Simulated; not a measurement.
# BH₂ (doublet): PBE, r2SCAN, PBE0, B3LYP, wB97M-V over vertical spin and charge gaps and displaced geometries, cc-pVTZ, part 2 of 3

Gaussian basis; cc-pVTZ, all electrons in the functionals.

### Step 16. PBE0, charge 1, singlet

Input file in.yaml:

```yaml
crystal:
  periodic: [false, false, false]
  atoms:
    - {symbol: B, position_ang: [0.000000, -0.080006, 0.000000]}
    - {symbol: H, position_ang: [0.000000, 0.429067, -1.077008]}
    - {symbol: H, position_ang: [0.000000, 0.429067, 1.077008]}
basis:
  gaussian: {orbitals: cc-pVTZ}
total_charge: 1
hamiltonian: {xc: {name: PBE0}}
output: {orbitals: {seedname: orbitals}}
```

Command:

```bash
$ dft run in.yaml --threads 1 --pin off --events-out ev --progress --plain --max-ram 2393MiB
```

Log, cut to the lines that bear on the results:

```text
Functional definition: PBE0
  name "PBE0"
  cite "Adamo & Barone, J. Chem. Phys. 110, 6158 (1999) doi:10.1063/1.478522"
  cite "Perdew, Burke & Ernzerhof, Phys. Rev. Lett. 77, 3865 (1996) doi:10.1103/PhysRevLett.77.3865"
  parent pbe
[...]
332 factors; their error is unknown
[...]
mean field -695.41094080 eV, -25.5558807079 hartree, gradient 1.3e-5 eV, S^2 0.000000; 0 other end points of the search recorded, 0 dependent functions left out
reference -695.41096097 eV, -25.5558814491 hartree; 3, 3 occupied and 55, 55 virtual orbitals, 332 factors
Total energy: -695.41096097 eV, -25.5558814491 hartree
```

Wall time 0.24 s (1 thread of Arm Neoverse V2, shared host).

From charge 0, doublet: +888.7 kJ/mol.

### Step 17. PBE0, charge 1, triplet

in.yaml: that of step 16 with these lines changed.

```diff
@@ -9,3 +9,4 @@
 total_charge: 1
+magnetization: {spin_polarized: true, initial_magnetization: 2}
 hamiltonian: {xc: {name: PBE0}}
-output: {orbitals: {seedname: orbitals}}
+output: {forces: true, orbitals: {seedname: orbitals}}
```

Same command.

Log, cut to the lines that bear on the results:

```text
Functional definition: PBE0
  name "PBE0"
  cite "Adamo & Barone, J. Chem. Phys. 110, 6158 (1999) doi:10.1063/1.478522"
  cite "Perdew, Burke & Ernzerhof, Phys. Rev. Lett. 77, 3865 (1996) doi:10.1103/PhysRevLett.77.3865"
  parent pbe
[...]
332 factors; their error is unknown
[...]
mean field -691.07621006 eV, -25.3965822913 hartree, gradient 1.8e-5 eV, S^2 2.005546; 1 other end points of the search recorded, 0 dependent functions left out
[...]
reference -691.07623455 eV, -25.3965831914 hartree; 4, 2 occupied and 54, 56 virtual orbitals, 332 factors
Total energy: -691.07623455 eV, -25.3965831914 hartree
Atom 0 at     0.000000    -0.080006     0.000000 Å, force     0.000000    -4.825932     0.000000 eV/Å
Atom 1 at     0.000000     0.429067    -1.077008 Å, force    -0.000000     2.412966    -1.779477 eV/Å
Atom 2 at     0.000000     0.429067     1.077008 Å, force     0.000000     2.412966     1.779477 eV/Å
Dipole moment:    -0.000000     0.186779    -0.000000 e Å
```

Run time: 0.57 s. Hardware: 1 thread of Arm Neoverse V2, shared host.

From the report: ⟨S²⟩ of the determinant 2.006 (pure triplet: 2.00).

From charge 0, doublet: +1307.0 kJ/mol.

The fields below are evaluated on a grid from the run's orbitals.

Frontier orbitals at PBE0/cc-pVTZ (alpha spin), with the share of their density that lies nearest to each atom:

```csv
orbital,energy (eV),lies on
HOMO,-15.39,"B1 80 %; H2, H3 about 10 % each"
LUMO,-11.17,"B1 74 %; H2, H3 about 13 % each"
```

ELF in a plane through or near 3 of the atoms.

Ten even steps from '0' (0.00) to '9' (1.00):
```
0000000000000000000000000000
0000000000000000000000000000
0000000000000000000000000000
0000000000000000000000000000
0000000001111111111000000000
0000000378775445778730000000
0000003899998778999983000000
0000016999999889999997100000
0000028999999889999998200000
0000038999998348999998300000
0000026999993564999997100000
0000003688871872788863000000
0000001246675225765421000000
0000000024789999874200000000
0000000014889999884100000000
0000000014899999984100000000
0000000002679999763000000000
0000000000236776320000000000
0000000000001111000000000000
0000000000000000000000000000
```
The map spans 7.4 Å across and 5.9 Å up, centred on the molecule. Atoms in the plane (x, y in Å): B1 (0.0, -0.3), H2 (-1.1, 0.2), H3 (1.1, 0.2).

log10 of the density (e/Å³) in the same plane.

Ten even steps from '0' (-4.0) to '9' (1.2):
```
0000000000000000000000000000
0000000000000000000000000000
0000000000001111000000000000
0000000011111211111100000000
0000001122223333222211000000
0000012334444444444332100000
0000123445555555555443210000
0001123456666666666543211000
0001134567777777777654211000
0001134567777777777654311000
0001134567777897777654311000
0001123456777997776543211000
0000123455667777665543210000
0000012345666776665432100000
0000012344556666554432100000
0000001233445555443321000000
0000001123334444333210000000
0000000112233333322110000000
0000000011222222221100000000
0000000000111111110000000000
```
The map spans 7.4 Å across and 5.9 Å up, centred on the molecule. Atoms in the plane (x, y in Å): B1 (0.0, -0.3), H2 (-1.1, 0.2), H3 (1.1, 0.2).

On the surface of density 0.002 e/bohr³ the electrostatic potential runs from 6.04 to 9.86 V.

The spin density lies nearest to B1 52 %; H2, H3 about 24 % each.

### Step 18. PBE0, displaced geometry v1

Input file in.yaml:

```yaml
crystal:
  periodic: [false, false, false]
  atoms:
    - {symbol: B, position_ang: [-0.003638, -0.082130, 0.005101]}
    - {symbol: H, position_ang: [-0.004471, 0.410801, -1.083060]}
    - {symbol: H, position_ang: [0.043493, 0.470111, 1.028343]}
basis:
  gaussian: {orbitals: cc-pVTZ}
magnetization: {spin_polarized: true, initial_magnetization: 1}
hamiltonian: {xc: {name: PBE0}}
output: {orbitals: {seedname: orbitals}}
```

The command is unchanged.

Log, cut to the lines that bear on the results:

```text
Functional definition: PBE0
  name "PBE0"
  cite "Adamo & Barone, J. Chem. Phys. 110, 6158 (1999) doi:10.1063/1.478522"
  cite "Perdew, Burke & Ernzerhof, Phys. Rev. Lett. 77, 3865 (1996) doi:10.1103/PhysRevLett.77.3865"
  parent pbe
[...]
332 factors; their error is unknown
[...]
mean field -704.61070939 eV, -25.8939659679 hartree, gradient 1.3e-5 eV, S^2 0.751880; 1 other end points of the search recorded, 0 dependent functions left out
reference -704.61073294 eV, -25.8939668334 hartree; 4, 3 occupied and 54, 55 virtual orbitals, 332 factors
Total energy: -704.61073294 eV, -25.8939668334 hartree
```

It took 0.51 s on 1 thread of Arm Neoverse V2, shared host.

From the report: ⟨S²⟩ of the determinant 0.752 (pure doublet: 0.75).

From charge 0, doublet: +1.1 kJ/mol.

### Step 19. PBE0, displaced geometry v2

Input file in.yaml:

```yaml
crystal:
  periodic: [false, false, false]
  atoms:
    - {symbol: B, position_ang: [0.019891, -0.078774, -0.001179]}
    - {symbol: H, position_ang: [-0.144983, 0.438672, -1.066594]}
    - {symbol: H, position_ang: [-0.068363, 0.406249, 1.079242]}
basis:
  gaussian: {orbitals: cc-pVTZ}
magnetization: {spin_polarized: true, initial_magnetization: 1}
hamiltonian: {xc: {name: PBE0}}
output: {forces: true, orbitals: {seedname: orbitals}}
```

Launched as before.

Log, cut to the lines that bear on the results:

```text
Functional definition: PBE0
  name "PBE0"
  cite "Adamo & Barone, J. Chem. Phys. 110, 6158 (1999) doi:10.1063/1.478522"
  cite "Perdew, Burke & Ernzerhof, Phys. Rev. Lett. 77, 3865 (1996) doi:10.1103/PhysRevLett.77.3865"
  parent pbe
[...]
332 factors; their error is unknown
[...]
mean field -704.62153343 eV, -25.8943637438 hartree, gradient 3.3e-5 eV, S^2 0.751925; 1 other end points of the search recorded, 0 dependent functions left out
[...]
reference -704.62155701 eV, -25.8943646106 hartree; 4, 3 occupied and 54, 55 virtual orbitals, 332 factors
Total energy: -704.62155701 eV, -25.8943646106 hartree
Atom 0 at     0.019891    -0.078774    -0.001179 Å, force    -0.020812     0.059687    -0.179157 eV/Å
Atom 1 at    -0.144983     0.438672    -1.066594 Å, force     0.021158    -0.071948     0.092736 eV/Å
Atom 2 at    -0.068363     0.406249     1.079242 Å, force    -0.000346     0.012261     0.086421 eV/Å
Dipole moment:    -0.024195     0.096128     0.003879 e Å
```

Wall time 0.63 s (1 thread of Arm Neoverse V2, shared host).

From the report: ⟨S²⟩ of the determinant 0.752 (pure doublet: 0.75).

From charge 0, doublet: +0.1 kJ/mol.

The fields below are evaluated on a grid from the run's orbitals.

Frontier orbitals at PBE0/cc-pVTZ (alpha spin), with the share of their density that lies nearest to each atom:

```csv
orbital,energy (eV),lies on
HOMO,-6.19,"B1 76 %; H2, H3 about 12 % each"
LUMO,-2.32,"B1 68 %; H2, H3 about 16 % each"
```

ELF in a plane through or near 3 of the atoms.

Values, 10 rows by 14 columns:
```
0.00 0.00 0.00 0.00 0.00 0.00 0.00 0.00 0.00 0.00 0.00 0.00 0.00 0.00
0.00 0.00 0.00 0.00 0.00 0.01 0.01 0.01 0.01 0.00 0.00 0.00 0.00 0.00
0.00 0.00 0.00 0.05 0.26 0.25 0.12 0.08 0.20 0.30 0.14 0.01 0.00 0.00
0.00 0.00 0.07 0.83 0.98 0.95 0.70 0.45 0.90 0.98 0.96 0.42 0.01 0.00
0.00 0.01 0.26 0.98 1.00 1.00 0.94 0.68 0.99 1.00 1.00 0.83 0.09 0.00
0.00 0.00 0.20 0.95 1.00 1.00 0.44 0.63 0.98 1.00 0.99 0.76 0.08 0.00
0.00 0.00 0.03 0.48 0.80 0.84 0.52 0.21 0.81 0.83 0.69 0.18 0.01 0.00
0.00 0.00 0.00 0.06 0.32 0.76 0.93 0.97 0.84 0.56 0.16 0.01 0.00 0.00
0.00 0.00 0.00 0.01 0.20 0.76 0.93 0.96 0.84 0.50 0.06 0.00 0.00 0.00
0.00 0.00 0.00 0.00 0.03 0.26 0.52 0.62 0.36 0.10 0.01 0.00 0.00 0.00
```
The map spans 7.4 Å across and 5.9 Å up, centred on the molecule. Atoms in the plane (x, y in Å): B1 (0.0, -0.3), H2 (-1.1, 0.2), H3 (1.1, 0.2).

On the surface of density 0.002 e/bohr³ the electrostatic potential runs from -0.59 to 1.94 V.

The spin density lies nearest to B1 79 %; H2, H3 about 10 % each.

### Step 20. B3LYP, charge 0, doublet

Input file in.yaml:

```yaml
crystal:
  periodic: [false, false, false]
  atoms:
    - {symbol: B, position_ang: [0.000000, -0.080006, 0.000000]}
    - {symbol: H, position_ang: [0.000000, 0.429067, -1.077008]}
    - {symbol: H, position_ang: [0.000000, 0.429067, 1.077008]}
basis:
  gaussian: {orbitals: cc-pVTZ}
magnetization: {spin_polarized: true, initial_magnetization: 1}
hamiltonian: {xc: {name: B3LYP}}
```

The command is unchanged.

Log, cut to the lines that bear on the results:

```text
Functional definition: B3LYP
  name "B3LYP"
  cite "Stephens, Devlin, Chabalowski & Frisch, J. Phys. Chem. 98, 11623 (1994) doi:10.1021/j100096a001"
  cite "Becke, Phys. Rev. A 38, 3098 (1988) doi:10.1103/PhysRevA.38.3098"
  cite "Lee, Yang & Parr, Phys. Rev. B 37, 785 (1988) doi:10.1103/PhysRevB.37.785"
  cite "Vosko, Wilk & Nusair, Can. J. Phys. 58, 1200 (1980) doi:10.1139/p80-159"
[...]
332 factors; their error is unknown
[...]
mean field -706.03149067 eV, -25.9461787168 hartree, gradient 6.7e-5 eV, S^2 0.751479; 1 other end points of the search recorded, 0 dependent functions left out
reference -706.03166939 eV, -25.9461852847 hartree; 4, 3 occupied and 54, 55 virtual orbitals, 332 factors
Total energy: -706.03166939 eV, -25.9461852847 hartree
```

Wall time 0.48 s (1 thread of Arm Neoverse V2, shared host).

From the report: ⟨S²⟩ of the determinant 0.751 (pure doublet: 0.75).

### Step 21. B3LYP, charge 0, quartet

in.yaml: that of step 20 with these lines changed.

```diff
@@ -8,3 +8,3 @@
   gaussian: {orbitals: cc-pVTZ}
-magnetization: {spin_polarized: true, initial_magnetization: 1}
+magnetization: {spin_polarized: true, initial_magnetization: 3}
 hamiltonian: {xc: {name: B3LYP}}
```

Same command.

Log, cut to the lines that bear on the results:

```text
Functional definition: B3LYP
  name "B3LYP"
  cite "Stephens, Devlin, Chabalowski & Frisch, J. Phys. Chem. 98, 11623 (1994) doi:10.1021/j100096a001"
  cite "Becke, Phys. Rev. A 38, 3098 (1988) doi:10.1103/PhysRevA.38.3098"
  cite "Lee, Yang & Parr, Phys. Rev. B 37, 785 (1988) doi:10.1103/PhysRevB.37.785"
  cite "Vosko, Wilk & Nusair, Can. J. Phys. 58, 1200 (1980) doi:10.1139/p80-159"
[...]
332 factors; their error is unknown
[...]
mean field -700.60472315 eV, -25.7467486889 hartree, gradient 1.3e-5 eV, S^2 3.752534; 0 other end points of the search recorded, 0 dependent functions left out
reference -700.60490992 eV, -25.7467555524 hartree; 5, 2 occupied and 53, 56 virtual orbitals, 332 factors
Total energy: -700.60490992 eV, -25.7467555524 hartree
```

Run time: 0.45 s. Hardware: 1 thread of Arm Neoverse V2, shared host.

From the report: ⟨S²⟩ of the determinant 3.753 (pure quartet: 3.75).

From charge 0, doublet: +523.6 kJ/mol.

### Step 22. B3LYP, charge 1, singlet

in.yaml: that of step 21 with these lines changed.

```diff
@@ -8,3 +8,3 @@
   gaussian: {orbitals: cc-pVTZ}
-magnetization: {spin_polarized: true, initial_magnetization: 3}
+total_charge: 1
 hamiltonian: {xc: {name: B3LYP}}
```

Same command.

Log, cut to the lines that bear on the results:

```text
Functional definition: B3LYP
  name "B3LYP"
  cite "Stephens, Devlin, Chabalowski & Frisch, J. Phys. Chem. 98, 11623 (1994) doi:10.1021/j100096a001"
  cite "Becke, Phys. Rev. A 38, 3098 (1988) doi:10.1103/PhysRevA.38.3098"
  cite "Lee, Yang & Parr, Phys. Rev. B 37, 785 (1988) doi:10.1103/PhysRevB.37.785"
  cite "Vosko, Wilk & Nusair, Can. J. Phys. 58, 1200 (1980) doi:10.1139/p80-159"
[...]
332 factors; their error is unknown
[...]
mean field -696.81823668 eV, -25.6075978777 hartree, gradient 9.2e-6 eV, S^2 0.000000; 0 other end points of the search recorded, 0 dependent functions left out
reference -696.81839716 eV, -25.6076037751 hartree; 3, 3 occupied and 55, 55 virtual orbitals, 332 factors
Total energy: -696.81839716 eV, -25.6076037751 hartree
```

Run time: 0.3 s. Hardware: 1 thread of Arm Neoverse V2, shared host.

From charge 0, doublet: +888.9 kJ/mol.

### Step 23. B3LYP, charge 1, triplet

in.yaml: that of step 22 with these lines changed.

```diff
@@ -9,2 +9,3 @@
 total_charge: 1
+magnetization: {spin_polarized: true, initial_magnetization: 2}
 hamiltonian: {xc: {name: B3LYP}}
```

The command is unchanged.

Log, cut to the lines that bear on the results:

```text
Functional definition: B3LYP
  name "B3LYP"
  cite "Stephens, Devlin, Chabalowski & Frisch, J. Phys. Chem. 98, 11623 (1994) doi:10.1021/j100096a001"
  cite "Becke, Phys. Rev. A 38, 3098 (1988) doi:10.1103/PhysRevA.38.3098"
  cite "Lee, Yang & Parr, Phys. Rev. B 37, 785 (1988) doi:10.1103/PhysRevB.37.785"
  cite "Vosko, Wilk & Nusair, Can. J. Phys. 58, 1200 (1980) doi:10.1139/p80-159"
[...]
332 factors; their error is unknown
[...]
mean field -692.37557996 eV, -25.4443332545 hartree, gradient 3.6e-5 eV, S^2 2.004966; 1 other end points of the search recorded, 0 dependent functions left out
reference -692.37575102 eV, -25.4443395408 hartree; 4, 2 occupied and 54, 56 virtual orbitals, 332 factors
Total energy: -692.37575102 eV, -25.4443395408 hartree
```

Wall time 0.45 s (1 thread of Arm Neoverse V2, shared host).

From the report: ⟨S²⟩ of the determinant 2.005 (pure triplet: 2.00).

From charge 0, doublet: +1317.6 kJ/mol.

### Step 24. B3LYP, displaced geometry v1

Input file in.yaml:

```yaml
crystal:
  periodic: [false, false, false]
  atoms:
    - {symbol: B, position_ang: [-0.003638, -0.082130, 0.005101]}
    - {symbol: H, position_ang: [-0.004471, 0.410801, -1.083060]}
    - {symbol: H, position_ang: [0.043493, 0.470111, 1.028343]}
basis:
  gaussian: {orbitals: cc-pVTZ}
magnetization: {spin_polarized: true, initial_magnetization: 1}
hamiltonian: {xc: {name: B3LYP}}
```

Same command.

Log, cut to the lines that bear on the results:

```text
Functional definition: B3LYP
  name "B3LYP"
  cite "Stephens, Devlin, Chabalowski & Frisch, J. Phys. Chem. 98, 11623 (1994) doi:10.1021/j100096a001"
  cite "Becke, Phys. Rev. A 38, 3098 (1988) doi:10.1103/PhysRevA.38.3098"
  cite "Lee, Yang & Parr, Phys. Rev. B 37, 785 (1988) doi:10.1103/PhysRevB.37.785"
  cite "Vosko, Wilk & Nusair, Can. J. Phys. 58, 1200 (1980) doi:10.1139/p80-159"
[...]
332 factors; their error is unknown
[...]
mean field -706.02296137 eV, -25.9458652708 hartree, gradient 7.3e-5 eV, S^2 0.751427; 1 other end points of the search recorded, 0 dependent functions left out
reference -706.02313957 eV, -25.9458718196 hartree; 4, 3 occupied and 54, 55 virtual orbitals, 332 factors
Total energy: -706.02313957 eV, -25.9458718196 hartree
```

Wall time 0.48 s (1 thread of Arm Neoverse V2, shared host).

From the report: ⟨S²⟩ of the determinant 0.751 (pure doublet: 0.75).

From charge 0, doublet: +0.8 kJ/mol.

### Step 25. B3LYP, displaced geometry v2

Input file in.yaml:

```yaml
crystal:
  periodic: [false, false, false]
  atoms:
    - {symbol: B, position_ang: [0.019891, -0.078774, -0.001179]}
    - {symbol: H, position_ang: [-0.144983, 0.438672, -1.066594]}
    - {symbol: H, position_ang: [-0.068363, 0.406249, 1.079242]}
basis:
  gaussian: {orbitals: cc-pVTZ}
magnetization: {spin_polarized: true, initial_magnetization: 1}
hamiltonian: {xc: {name: B3LYP}}
```

Launched as before.

Log, cut to the lines that bear on the results:

```text
Functional definition: B3LYP
  name "B3LYP"
  cite "Stephens, Devlin, Chabalowski & Frisch, J. Phys. Chem. 98, 11623 (1994) doi:10.1021/j100096a001"
  cite "Becke, Phys. Rev. A 38, 3098 (1988) doi:10.1103/PhysRevA.38.3098"
  cite "Lee, Yang & Parr, Phys. Rev. B 37, 785 (1988) doi:10.1103/PhysRevB.37.785"
  cite "Vosko, Wilk & Nusair, Can. J. Phys. 58, 1200 (1980) doi:10.1139/p80-159"
[...]
332 factors; their error is unknown
[...]
mean field -706.03075424 eV, -25.9461516533 hartree, gradient 6.6e-5 eV, S^2 0.751460; 1 other end points of the search recorded, 0 dependent functions left out
reference -706.03093296 eV, -25.9461582214 hartree; 4, 3 occupied and 54, 55 virtual orbitals, 332 factors
Total energy: -706.03093296 eV, -25.9461582214 hartree
```

It took 0.54 s on 1 thread of Arm Neoverse V2, shared host.

From the report: ⟨S²⟩ of the determinant 0.751 (pure doublet: 0.75).

From charge 0, doublet: +0.1 kJ/mol.

### Step 26. wB97M-V, charge 0, doublet

Input file in.yaml:

```yaml
crystal:
  periodic: [false, false, false]
  atoms:
    - {symbol: B, position_ang: [0.000000, -0.080006, 0.000000]}
    - {symbol: H, position_ang: [0.000000, 0.429067, -1.077008]}
    - {symbol: H, position_ang: [0.000000, 0.429067, 1.077008]}
basis:
  gaussian: {orbitals: cc-pVTZ}
magnetization: {spin_polarized: true, initial_magnetization: 1}
hamiltonian: {xc: {name: wB97M-V}}
output: {forces: true, orbitals: {seedname: orbitals}}
```

Launched as before.

Log:

```text
Functional definition: wB97M-V
  name "wB97M-V"
  cite "Mardirossian & Head-Gordon, J. Chem. Phys. 144, 214110 (2016) doi:10.1063/1.4952647"
  cite "Becke, J. Chem. Phys. 107, 8554 (1997) doi:10.1063/1.475007"
  cite "Vydrov & Van Voorhis, J. Chem. Phys. 133, 244103 (2010) doi:10.1063/1.3521275"
  # Of w^i u^j: cxij and so on, Table III.
  parameter omega = 0.3/bohr
  parameter cx = 0.15
  parameter cx01 = 1.007
  parameter cx10 = 0.259
  parameter css00 = 0.443
  parameter css04 = -1.437
  parameter css10 = -4.535
  parameter css20 = -3.390
  parameter css43 = 4.278
  parameter cos00 = 1.000
  parameter cos10 = 1.358
  parameter cos20 = 2.924
  parameter cos21 = -8.812
  parameter cos60 = -1.390
  parameter cos61 = 9.142
  parameter b = 6.0
  parameter c = 0.01
  gx(w, u) = 1 - cx + cx01*u + cx10*w
  gss(w, u) = css00 + css04*u^4 + css10*w + css20*w^2 + css43*w^4*u^3
  gos(w, u) = cos00 + cos10*w + (cos20 + cos21*u)*w^2 + (cos60 + cos61*u)*w^6
  exchange = spin_sum(e_x_unif_sr(omega)*gx(b97_w, b97_u_x)) + cx*exact_x_sr(omega) + exact_x_lr(omega)
  correlation = spin_sum(e_c_pw_mod_same_spin*gss(b97_w, b97_u_same))
      + integral(e_c_pw_mod_opposite_spin*gos(b97_w_opposite, b97_u_opposite)) + vv10(b, c)
332 factors; their error is unknown
81 factors; integrals over basis functions are off by at most 2.3e-5 eV
mean field evaluation 1: about -704.8113 eV, gradient 5.5e0 eV
mean field evaluation 2: about -705.0373 eV, gradient 1.3e0 eV
mean field evaluation 4: about -705.0655 eV, gradient 1.4e-1 eV
mean field evaluation 8: about -705.0625 eV, gradient 2.1e-2 eV
mean field evaluation 16: about -704.4638 eV, gradient 2.7e0 eV
mean field -705.06251763 eV, -25.9105696144 hartree, gradient 3.3e-5 eV, S^2 0.750846; 1 other end points of the search recorded, 0 dependent functions left out
the calculation of the forces begins
reference -705.06255068 eV, -25.9105708289 hartree; 4, 3 occupied and 54, 55 virtual orbitals, 332 factors
Total energy: -705.06255068 eV, -25.9105708289 hartree
Atom 0 at     0.000000    -0.080006     0.000000 Å, force    -0.000000     0.184172    -0.000000 eV/Å
Atom 1 at     0.000000     0.429067    -1.077008 Å, force     0.000000    -0.092086     0.166562 eV/Å
Atom 2 at     0.000000     0.429067     1.077008 Å, force     0.000000    -0.092086    -0.166562 eV/Å
Dipole moment:     0.000000     0.094808    -0.000000 e Å
```

Wall time 1.8 s (1 thread of Arm Neoverse V2, shared host).

From the report: ⟨S²⟩ of the determinant 0.751 (pure doublet: 0.75).

(Part 2 of 3 ends here.)
